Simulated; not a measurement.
# LiH (singlet): correlated methods under varied settings

What do other methods and options give for LiH (singlet) at this geometry, and how long do they take?

Method: the settings change from run to run; program: unnamed code, Gaussian basis.

21 further runs of the same task are left out: 10 for a known fault of the program, 1 that didn't finish, 10 set aside as unsound or not needed.

## Step 1: The geometry

The geometry is an MP2(full)/6-31G* stationary point (not a proven minimum).

2 atoms, charge 0, spin multiplicity 1.

Atoms are counted from 1 here; the program's logs count them from 0.

Bond lengths: Li1–H2 1.640 Å.

Geometry (Å):

```mol
HLi
  3D, bonds by distance, orders not assigned

  2  1  0  0  0  0  0  0  0  0999 V2000
    0.0000    0.0000    0.0000 Li  0  0
    0.0000    0.0000    1.6400 H   0  0
  1  2  8  0
M  END
```

## Step 2: MRCISD+Q(relaxed)(2,4)/cc-pVDZ

Contents of in.yaml:

```yaml
crystal:
  periodic: [false, false, false]
  atoms:
    - {symbol: Li, position_ang: [0.000000, 0.000000, 0.000000]}
    - {symbol: H, position_ang: [0.000000, 0.000000, 1.640000]}
basis:
  gaussian: {orbitals: cc-pVDZ}
correlation: {method: fic_mrcisd_q_relaxed, electrons: outside_noble_gas, active_space: {window: {electrons: 2, orbitals: 4}, states: [{multiplicity: 1, weights: [0.5, 0.5, 1, 0.5]}]}}
accuracy: high
```

On the command line:

```sh
dft run in.yaml --threads 1 --pin off --events-out ev --progress --plain --max-ram 2502MiB
```

Log, cut to the lines that bear on the results:

```text
Functional definition: HF
  name "HF"
  cite "Fock, Z. Phys. 61, 126 (1930) doi:10.1007/BF01340294"
  parent pbe
[...]
335 factors; integrals over basis functions are off by at most 2.9e-9 eV
[...]
mean field -217.24850608 eV, -7.9837353421 hartree, gradient 7.5e-9 eV, S^2 0.000000; 0 other end points of the search recorded, 0 dependent functions left out
reference -217.24850608 eV, -7.9837353421 hartree; 2, 2 occupied and 17, 17 virtual orbitals, 335 factors
state -216.52753953 eV, -7.9572403102 hartree
state -214.24797055 eV, -7.8734676953 hartree
state -213.46153558 eV, -7.8445667430 hartree
state -213.45793019 eV, -7.8444342474 hartree
contracted CI cycle   1: correlation 0.00000000 eV, 0.0000000000 hartree, residual 7.20e0 eV
contracted CI cycle   2: correlation -1.35549250 eV, -0.0498134307 hartree, residual 1.49e0 eV
contracted CI cycle   3: correlation -1.53020774 eV, -0.0562340971 hartree, residual 7.89e-1 eV
contracted CI cycle   4: correlation -1.55102370 eV, -0.0569990696 hartree, residual 1.44e-1 eV
contracted CI cycle   5: correlation -1.55175585 eV, -0.0570259756 hartree, residual 4.19e-2 eV
contracted CI cycle   6: correlation -1.55181742 eV, -0.0570282385 hartree, residual 9.97e-3 eV
contracted CI cycle   7: correlation -1.55182104 eV, -0.0570283715 hartree, residual 2.77e-3 eV
contracted CI cycle   8: correlation -1.55182137 eV, -0.0570283833 hartree, residual 7.42e-4 eV
[...]
contracted CI cycle   6: correlation -0.19094077 eV, -0.0070169438 hartree, residual 2.36e-3 eV
contracted CI cycle   7: correlation -0.19094104 eV, -0.0070169538 hartree, residual 4.86e-4 eV
contracted CI cycle   8: correlation -0.19094105 eV, -0.0070169541 hartree, residual 7.97e-5 eV
contracted CI cycle   9: correlation -0.19094105 eV, -0.0070169542 hartree, residual 2.00e-5 eV
contracted CI cycle  10: correlation -0.19094105 eV, -0.0070169542 hartree, residual 3.88e-6 eV
state -213.46153558 eV, -7.8445667430 hartree; corrected -213.65442046 eV, -7.8516551319 hartree
contracted CI cycle   1: correlation 0.00000000 eV, 0.0000000000 hartree, residual 1.99e0 eV
contracted CI cycle   2: correlation -0.18919060 eV, -0.0069526262 hartree, residual 3.45e-1 eV
contracted CI cycle   3: correlation -0.19418111 eV, -0.0071360243 hartree, residual 6.69e-2 eV
contracted CI cycle   4: correlation -0.19447852 eV, -0.0071469539 hartree, residual 2.97e-2 eV
contracted CI cycle   5: correlation -0.19452868 eV, -0.0071487972 hartree, residual 9.20e-3 eV
contracted CI cycle   6: correlation -0.19453293 eV, -0.0071489533 hartree, residual 2.37e-3 eV
contracted CI cycle   7: correlation -0.19453321 eV, -0.0071489637 hartree, residual 4.86e-4 eV
contracted CI cycle   8: correlation -0.19453322 eV, -0.0071489640 hartree, residual 7.39e-5 eV
contracted CI cycle   9: correlation -0.19453322 eV, -0.0071489640 hartree, residual 1.73e-5 eV
contracted CI cycle  10: correlation -0.19453322 eV, -0.0071489640 hartree, residual 3.69e-6 eV
state -213.45793019 eV, -7.8444342474 hartree; corrected -213.65446966 eV, -7.8516569397 hartree
Total energy: -214.77228248 eV, -7.8927358031 hartree
```

Run time: 0.79 s. Hardware: 1 thread of AMD EPYC 7R43, shared host.

From the report: 8 determinants; active occupations (of the averaged states) 1.20, 0.40, 0.20, 0.20.

## Step 3: CASSCF(2,10)/pcseg-2

Contents of in.yaml:

```yaml
crystal:
  periodic: [false, false, false]
  atoms:
    - {symbol: Li, position_ang: [0.000000, 0.000000, 0.000000]}
    - {symbol: H, position_ang: [0.000000, 0.000000, 1.640000]}
basis:
  gaussian: {orbitals: pcseg-2}
correlation: {active_space: {window: {electrons: 2, orbitals: 10}, states: [{multiplicity: 1, weights: [0.5, 1]}], root: 0}}
output: {forces: true}
```

Launched as before.

Log:

```text
Functional definition: HF
  name "HF"
  cite "Fock, Z. Phys. 61, 126 (1930) doi:10.1007/BF01340294"
  parent pbe
  exchange = exact_x
  correlation = 0
396 factors; integrals over basis functions are off by at most 2.4e-7 eV
mean field evaluation 1: about -217.1035 eV, gradient 6.0e0 eV
mean field evaluation 2: about -217.1068 eV, gradient 6.0e0 eV
mean field evaluation 4: about -217.2820 eV, gradient 2.4e-1 eV
mean field evaluation 8: about -217.2827 eV, gradient 1.5e-6 eV
mean field -217.28265273 eV, -7.9849902085 hartree, gradient 2.4e-6 eV, S^2 0.000000; 0 other end points of the search recorded, 0 dependent functions left out
reference -217.28265273 eV, -7.9849902085 hartree; 2, 2 occupied and 27, 27 virtual orbitals, 396 factors
state -218.15414391 eV, -8.0170169185 hartree
state -214.68956391 eV, -7.8896959520 hartree
the calculation of the forces begins
Total energy: -218.15414391 eV, -8.0170169185 hartree
Atom 0 at     0.000000     0.000000     0.000000 Å, force     0.000000    -0.000000     0.209938 eV/Å
Atom 1 at     0.000000     0.000000     1.640000 Å, force     0.000000     0.000000    -0.209938 eV/Å
Dipole moment:     0.000000     0.000000    -1.231418 e Å
```

Run time: 1.3 s. Hardware: 1 thread of AMD EPYC 7R43, shared host.

From the report: 100 determinants; active occupations (of the averaged states) 1.33, 0.63, 0.03, 0.00, 0.00, 0.00, 0.00, 0.00, 0.00, 0.00.

## Step 4: CCSDT(Q) on UHF/def2-SVPD

Contents of in.yaml:

```yaml
crystal:
  periodic: [false, false, false]
  atoms:
    - {symbol: Li, position_ang: [0.000000, 0.000000, 0.000000]}
    - {symbol: H, position_ang: [0.000000, 0.000000, 1.640000]}
basis:
  gaussian: {orbitals: def2-SVPD}
magnetization: {spin_polarized: true, initial_magnetization: 0}
correlation: {method: ccsdt_q, electrons: outside_noble_gas}
scf: {omitted_lower_state_checks: [cluster_reference]}
output: {forces: true}
```

Launched as before.

Log, cut to the lines that bear on the results:

```text
Functional definition: HF
  name "HF"
  cite "Fock, Z. Phys. 61, 126 (1930) doi:10.1007/BF01340294"
  parent pbe
[...]
386 factors; integrals over basis functions are off by at most 2.2e-7 eV
[...]
mean field -217.13098009 eV, -7.9794163416 hartree, gradient 4.9e-7 eV, S^2 0.000000; 0 other end points of the search recorded, 0 dependent functions left out
1 core orbitals not correlated: weight in the atoms' cores, before any rotation towards them, 1.000 or more for the frozen orbitals, at most 0.000 for the correlated occupied ones
reference -217.13098009 eV, -7.9794163416 hartree; 1, 1 occupied and 18, 18 virtual orbitals, 386 factors
second order -0.63175587 eV of doubles, -0.00000000 eV of singles
cycle   1  -0.79299894 eV  change   -1.6e-1 eV  update   3.6e-2
[...]
cycle  11  -0.87240725 eV  change   -2.6e-8 eV  update   2.3e-7
perturbative correction 0.00000000 eV, 0.0000000000 hartree
[...]
Total energy: -218.00338734 eV, -8.0114767166 hartree
Atom 0 at     0.000000     0.000000     0.000000 Å, force    -0.000000     0.000000     0.153492 eV/Å
Atom 1 at     0.000000     0.000000     1.640000 Å, force    -0.000000     0.000000    -0.153492 eV/Å
Dipole moment:     0.000000     0.000000    -1.255796 e Å
Checks for a lower state left out: cluster_reference
```

It took 2 s on 1 thread of AMD EPYC 7R43, shared host.

From the report: ⟨S²⟩ of the determinant 0.000 (pure singlet: 0.00); correlation -0.8724 eV; T1 0.014; largest double amplitude 0.05.

## Step 5: MRCISD+Q(4,8)/6-31++G**

Contents of in.yaml:

```yaml
crystal:
  periodic: [false, false, false]
  atoms:
    - {symbol: Li, position_ang: [0.000000, 0.000000, 0.000000]}
    - {symbol: H, position_ang: [0.000000, 0.000000, 1.640000]}
basis:
  gaussian: {orbitals: "6-31++G**"}
correlation: {method: fic_mrcisd_q, electrons: valence, active_space: {window: {electrons: 4, orbitals: 8}}}
scf: {lower_state_search: off}
```

Same command.

Log, cut to the lines that bear on the results:

```text
Functional definition: HF
  name "HF"
  cite "Fock, Z. Phys. 61, 126 (1930) doi:10.1007/BF01340294"
  parent pbe
[...]
238 factors; integrals over basis functions are off by at most 8.5e-4 eV
[...]
mean field -217.21798001 eV, -7.9826135297 hartree, gradient 6.6e-7 eV, S^2 0.000000; 0 other end points of the search recorded, 0 dependent functions left out
reference -217.21798001 eV, -7.9826135297 hartree; 2, 2 occupied and 23, 23 virtual orbitals, 238 factors
state -217.93372995 eV, -8.0089168549 hartree
contracted CI cycle   1: correlation 0.00000000 eV, 0.0000000000 hartree, residual 1.98e0 eV
contracted CI cycle   2: correlation -0.03300326 eV, -0.0012128474 hartree, residual 5.06e-1 eV
contracted CI cycle   3: correlation -0.03651609 eV, -0.0013419416 hartree, residual 1.28e-1 eV
contracted CI cycle   4: correlation -0.03670662 eV, -0.0013489435 hartree, residual 3.27e-2 eV
contracted CI cycle   5: correlation -0.03672193 eV, -0.0013495062 hartree, residual 1.07e-2 eV
contracted CI cycle   6: correlation -0.03672298 eV, -0.0013495448 hartree, residual 2.30e-3 eV
contracted CI cycle   7: correlation -0.03672303 eV, -0.0013495466 hartree, residual 5.85e-4 eV
state -217.93372995 eV, -8.0089168549 hartree; corrected -217.97046920 eV, -8.0102669974 hartree
WARN: 1 active orbitals are nearly empty or full. The corrections depend on them more than the energy does, and are more stable in an active space without them
Total energy: -217.97046920 eV, -8.0102669974 hartree
Checks for a lower state left out: stability, starts, cluster_reference, orbital_swaps, neighbouring_geometries, increment
```

Run time: 2.4 s. Hardware: 1 thread of AMD EPYC 7R43, shared host.

From the report: 298 determinants; active occupations 2.00, 1.95, 0.03, 0.00, 0.00, 0.00, 0.00, 0.00. The report marks this result as in doubt.

## Step 6: The runs in one table

 † marks a result that the program doubts.

```csv
level,correlated,functions,energy (eV),time
"MRCISD+Q(relaxed)(2,4)/cc-pVDZ (mean of several states)",outside noble gas,19,-214.7723,0.79 s
"CASSCF(2,10)/pcseg-2 (lowest root of an average)",,29,-218.1541,1.3 s
CCSDT(Q) on UHF/def2-SVPD,outside noble gas,20,-218.0034,2 s
"MRCISD+Q(4,8)/6-31++G** †",valence,25,-217.9705,2.4 s
```

## Step 7: What came out

```
quantity                                                            value
    runs                                                                4
quickest  MRCISD+Q(relaxed)(2,4)/cc-pVDZ (mean of several states), 0.79 s
 slowest                                 MRCISD+Q(4,8)/6-31++G** †, 2.4 s
```

In words: Total energies in different bases, with other cores or another treatment of relativity can't be set against each other. MRCISD+Q(4,8)/6-31++G** † took 3 times as long as MRCISD+Q(relaxed)(2,4)/cc-pVDZ (mean of several states); the jobs differ in more than the method.
